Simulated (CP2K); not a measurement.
# r2SCAN/cc-pVTZ run of HCN (hydrogen cyanide)

What is the vertical singlet–triplet gap of HCN (hydrogen cyanide) at r2SCAN/cc-pVTZ? 

The calculation is run with CP2K 2026.2.

3 further runs of the same task are left out: 1 that didn't finish, 2 set aside as unsound or not needed.

**Experimental background.**

From NIST CCCBDB, for the gas: dipole moment 2.98 D.

How close the calculation comes is told below.

**1. The system as given**

The species is HCN (3 atoms), meant as a singlet with charge 0. As SMILES, `C#N`. The shape is that of a PBE0-D4/def2-TZVP optimisation.

Bond lengths: C1–N2 1.146 Å, C1–H3 1.069 Å. Angles: N2–C1–H3 180.0°.

**2. The energy at r2SCAN/cc-pVTZ**

File run.inp:

```
&GLOBAL
   PROJECT run
   RUN_TYPE ENERGY
   PRINT_LEVEL MEDIUM
&END

&FORCE_EVAL
   METHOD Quickstep
   &DFT
      BASIS_SET_FILE_NAME ./cc_pvtz.basis
      POTENTIAL_FILE_NAME POTENTIAL
      ! Quickstep
      &QS
         METHOD GAPW
         EPS_DEFAULT 1.0E-10
      &END
      ! real-space grids
      &MGRID
         CUTOFF 280
         REL_CUTOFF 50
         NGRIDS 4
      &END
      &POISSON
         PERIODIC NONE
         POISSON_SOLVER MULTIPOLE
      &END
      &SCF
         SCF_GUESS ATOMIC
         EPS_SCF 1.0E-07
         MAX_SCF 80
         ADDED_MOS 3
         &DIAGONALIZATION
            ALGORITHM STANDARD
         &END
         &MIXING
            METHOD PULAY_MIXING
            ALPHA 0.4
            NBUFFER 8
         &END
      &END
      &XC
         &XC_FUNCTIONAL
            &MGGA_X_R2SCAN
            &END
            &MGGA_C_R2SCAN
            &END
         &END
      &END
      &PRINT
         &MOMENTS
            PERIODIC F
            REFERENCE COM
            MAX_MOMENT 1
         &END
         &MO ON
            ENERGIES T
            OCCUPATION_NUMBERS T
            NDIGITS 6
            &EACH
               QS_SCF 0
            &END
            ADD_LAST NUMERIC
         &END
         &LOWDIN ON
         &END
         &HIRSHFELD OFF
         &END
      &END
   &END
   &SUBSYS
      &CELL
         ABC 7.5 9.1 7.5
         PERIODIC NONE
      &END
      &COORD
         C     -0.005600    -0.024400    -0.005600
         N      0.252000     1.061000     0.255200
         H     -0.246400    -1.036600    -0.249500
      &END
      &TOPOLOGY
         &CENTER_COORDINATES
         &END
      &END
      &KIND C
         BASIS_SET cc-pVTZ
         POTENTIAL ALL
         LEBEDEV_GRID 194
         RADIAL_GRID 100
      &END
      &KIND N
         BASIS_SET cc-pVTZ
         POTENTIAL ALL
         LEBEDEV_GRID 194
         RADIAL_GRID 100
      &END
      &KIND H
         BASIS_SET cc-pVTZ
         POTENTIAL ALL
         LEBEDEV_GRID 194
         RADIAL_GRID 100
      &END
   &END
&END
```

The run is started by

```bash
$ OMP_NUM_THREADS=1 cp2k.psmp -i run.inp -o run.out
```

Output, cut to the lines that bear on the results:

```text
CP2K| version string:                                       CP2K version 2026.2
[...]
 GLOBAL| Method name                                                        CP2K
[...]
 GLOBAL| Run type                                                         ENERGY
[...]
 DFT| Spin restricted Kohn-Sham (RKS) calculation                            RKS
 DFT| Multiplicity                                                             1
[...]
 DFT| Charge                                                                   0
[...]
 FUNCTIONAL| MGGA_X_R2SCAN:
[...]
 FUNCTIONAL| MGGA_C_R2SCAN:
[...]
 QS| Method:                                                                GAPW
[...]
 QS| Density cutoff [a.u.]:                                                140.0
[...]
 QS| Relative density cutoff [a.u.]:                                        25.0
[...]
                             - Atoms:                                          3
[...]
                             - Spherical basis functions:                     74
[...]
 Number of electrons:                                                         14
[...]
     1 NoMix/Diag. 0.40E+00    0.7     0.93776481       -93.5571510294 -9.36E+01
[...]
    23 Pulay/Diag. 0.40E+00    0.8     0.00000009       -93.4018785655 -3.82E-07
  *** SCF run converged in    23 steps ***
[...]
  Overlap energy of the core charge distribution:               0.00003587409607
  Self energy of the core charge distribution:                -78.32279732110520
  Core Hamiltonian energy:                                    -14.39006149735124
  Hartree energy:                                              28.77773236488321
  Exchange-correlation energy:                                 -4.66767167232940
[...]
                     Mulliken Population Analysis
 #  Atom  Element  Kind  Atomic population                           Net charge
       1     C        1          6.065009                             -0.065009
       2     N        2          7.080744                             -0.080744
       3     H        3          0.854247                              0.145753
 # Total charge                             14.000000                 -0.000000
[...]
  Dipole moment [Debye]
    X= -0.6794058E+00 Y= -0.2837374E+01 Z= -0.6879873E+00  Total=      2.9976004
 ENERGY| Total FORCE_EVAL ( QS ) energy [hartree]            -93.401878565506834
[...]
```

Wall time 18 s (1 thread of Arm Neoverse V2, shared host); peak memory 0.54 GiB.

**3. The triplet**

File qs.inp:

```
&GLOBAL
 PROJECT qs
 RUN_TYPE ENERGY
 PRINT_LEVEL MEDIUM
&END GLOBAL

&FORCE_EVAL
 METHOD Quickstep
 &DFT
  BASIS_SET_FILE_NAME ./cc_pvtz.basis
  POTENTIAL_FILE_NAME POTENTIAL
  MULTIPLICITY 3
  LSD T
  &QS
   METHOD GAPW
   EPS_DEFAULT 1.0E-10
  &END QS
  &MGRID
   CUTOFF 280
   REL_CUTOFF 50
   NGRIDS 4
  &END MGRID
  &POISSON
   PERIODIC NONE
   POISSON_SOLVER MULTIPOLE
  &END POISSON
  &SCF
   SCF_GUESS ATOMIC
   EPS_SCF 1.0E-06
   MAX_SCF 40
   &OT
    MINIMIZER DIIS
    PRECONDITIONER FULL_SINGLE_INVERSE
   &END OT
   &OUTER_SCF
    EPS_SCF 1.0E-06
    MAX_SCF 5
   &END OUTER_SCF
  &END SCF
  &XC
   &XC_FUNCTIONAL
    &MGGA_X_R2SCAN
    &END MGGA_X_R2SCAN
    &MGGA_C_R2SCAN
    &END MGGA_C_R2SCAN
   &END XC_FUNCTIONAL
  &END XC
  &PRINT
   &MOMENTS
    PERIODIC F
    REFERENCE COM
    MAX_MOMENT 1
   &END MOMENTS
   &MO_CUBES
    NLUMO 5
    NHOMO -1
    WRITE_CUBE F
   &END MO_CUBES
   &LOWDIN ON
   &END LOWDIN
   &HIRSHFELD OFF
   &END HIRSHFELD
  &END PRINT
 &END DFT
 &SUBSYS
  &CELL
   ABC 7.5 9.1 7.5
   PERIODIC NONE
  &END CELL
  &COORD
   SCALED T
   C    0.49888000   0.49597802   0.49887333
   N    0.53322667   0.61525275   0.53364667
   H    0.46677333   0.38474725   0.46635333
  &END COORD
  &KIND C
   BASIS_SET cc-pVTZ
   POTENTIAL ALL
   LEBEDEV_GRID 194
   RADIAL_GRID 100
  &END KIND
  &KIND N
   BASIS_SET cc-pVTZ
   POTENTIAL ALL
   LEBEDEV_GRID 194
   RADIAL_GRID 100
  &END KIND
  &KIND H
   BASIS_SET cc-pVTZ
   POTENTIAL ALL
   LEBEDEV_GRID 194
   RADIAL_GRID 100
  &END KIND
 &END SUBSYS
&END FORCE_EVAL
```

The run is started by

```bash
$ OMP_NUM_THREADS=1 cp2k.psmp qs.inp > qs.out
```

Output, cut to the lines that bear on the results:

```text
CP2K| version string:                                       CP2K version 2026.2
[...]
 GLOBAL| Method name                                                        CP2K
[...]
 GLOBAL| Run type                                                         ENERGY
[...]
 DFT| Spin unrestricted (spin-polarized) Kohn-Sham calculation               UKS
 DFT| Multiplicity                                                             3
[...]
 DFT| Charge                                                                   0
[...]
 FUNCTIONAL| MGGA_X_R2SCAN:
[...]
 FUNCTIONAL| MGGA_C_R2SCAN:
[...]
 QS| Method:                                                                GAPW
[...]
 QS| Density cutoff [a.u.]:                                                140.0
[...]
 QS| Relative density cutoff [a.u.]:                                        25.0
[...]
                             - Atoms:                                          3
[...]
                             - Spherical basis functions:                     74
[...]
 Number of electrons:                                                          8
[...]
     1 OT DIIS     0.80E-01    1.4     0.33900207       -85.9374671235 -8.59E+01
[...]
    34 OT DIIS     0.80E-01    1.5     0.00000080       -93.1604734508 -1.00E-10
  *** SCF run converged in    34 steps ***
[...]
  Overlap energy of the core charge distribution:               0.00003587405272
  Self energy of the core charge distribution:                -78.32279732110520
  Core Hamiltonian energy:                                    -13.98738999209222
  Hartree energy:                                              28.62536524101917
  Exchange-correlation energy:                                 -4.72666164690572
[...]
                     Mulliken Population Analysis
 #  Atom  Element  Kind  Atomic population (alpha,beta) Net charge  Spin moment
       1     C        1         3.595572     2.538720    -0.134292     1.056852
       2     N        2         4.003700     3.020594    -0.024294     0.983105
       3     H        3         0.400728     0.440685     0.158586    -0.039957
 # Total charge and spin        8.000000     6.000000     0.000000     2.000000
[...]
  Dipole moment [Debye]
    X= -0.5148017E+00 Y= -0.2156624E+01 Z= -0.5222585E+00  Total=      2.2778939
[...]
 HOMO - LUMO gap [eV] :    2.306059
 ENERGY| Total FORCE_EVAL ( QS ) energy [hartree]            -93.160473450813768
[...]
```

It took 5.8 min on 1 thread of Arm Neoverse V2, shared host; peak memory 0.47 GiB.

**4. Summary of results**

At r2SCAN/cc-pVTZ:

```
                                        quantity         value
                           singlet: total energy  -93.40188 Eh
                          singlet: dipole moment        3.00 D
                            singlet: HOMO energy      -9.28 eV
                            singlet: LUMO energy      -0.44 eV
                          singlet: HOMO–LUMO gap       8.84 eV
                           triplet: total energy  -93.16047 Eh
                          triplet: dipole moment        2.28 D
     triplet: HOMO energy (highest over α and β)      -2.76 eV
                                   triplet: ⟨S²⟩         2.010
vertical energy of the triplet above the singlet      6.569 eV
```

In words: At this shape the triplet lies 6.57 eV (634 kJ/mol) above the singlet. At r2SCAN/cc-pVTZ: The measured dipole moment is 2.98 D (NIST CCCBDB); the computed value is 0.02 D (0.6 %) too high.
